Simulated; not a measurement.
Problem. Cr (bcc (W type), Im-3m) is relaxed with r²SCAN in a plane-wave PAW code. What lattice parameters of the conventional cell result?

Solution. a = 2.962 Å.

These are the values of the symmetrised cell.

Measured, for comparison: a (Å) 2.877 [static lattice; 0 K; as given in H. Levämäki, M. P. J. Punkkinen, K. Kokko et al., Physical Review B (2014), arXiv:1402.3671] against 2.962. The calculation is for a static lattice.

The cell was relaxed with r²SCAN under the symmetry of its start, as lowered by the spin order. Magnetic state: antiferromagnetic, chosen from 4 collinear starts compared on coarse meshes (ties went to the first, and starts can fall back to one state), not a proven ground state. Textbook magnetic order: a spin-density-wave antiferromagnet. Other orbital occupations within this spin state were not tried.

Potentials: the earlier of the program's two PAW sets. The files were generated under PBE; for other functionals the program regenerates the frozen cores, and for LDA and PBEsol the local potential too.
